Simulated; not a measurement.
According to DFT-HSE06 with PAW potentials, KTaO₃ in the cubic perovskite structure (Pm-3m) relaxes to a = 3.985 Å. K has 12 nearest neighbours from 2.82 Å (cuboctahedral); Ta has 6 nearest neighbours from 1.99 Å (octahedral).

It is gapped at this level: 3.60 eV (indirect). The valence maximum lies at R and the conduction minimum at Γ. Gap from HSE06 with spin–orbit coupling: 3.45 eV (at the special points and the edges found without it).

The bulk modulus is 213 GPa. Bader charges are K +0.84, Ta +3.10, O -1.31 e.

Measured, for comparison: gap (eV) 3.64 [indirect; temperature not stated; as given in Burak Himmetoglu, Anderson Janotti, Journal of Physics Condensed Matter (2016), arXiv:1601.06205] against 3.60 (3.45 with spin–orbit coupling); B₀ (GPa) 220 [temperature not stated; as given in S. Tinte, M. G. Stachiotti, C. O. Rodriguez et al., Physical review. B, Condensed matter (1998), arXiv:cond-mat/9809379] against 213. The calculation is for a static lattice.

The HSE06 relaxation kept the symmetry of its start. The run is not spin-polarised. The hybrid was solved on a coarse mesh, the path and, where they were found, the r²SCAN edge points; its band edges are the extreme levels among these. Spin–orbit coupling is left out wherever it is not named.

Potentials: the earlier of the program's two PAW sets. The files were generated under PBE; for other functionals the program regenerates the frozen cores, and for LDA and PBEsol the local potential too.
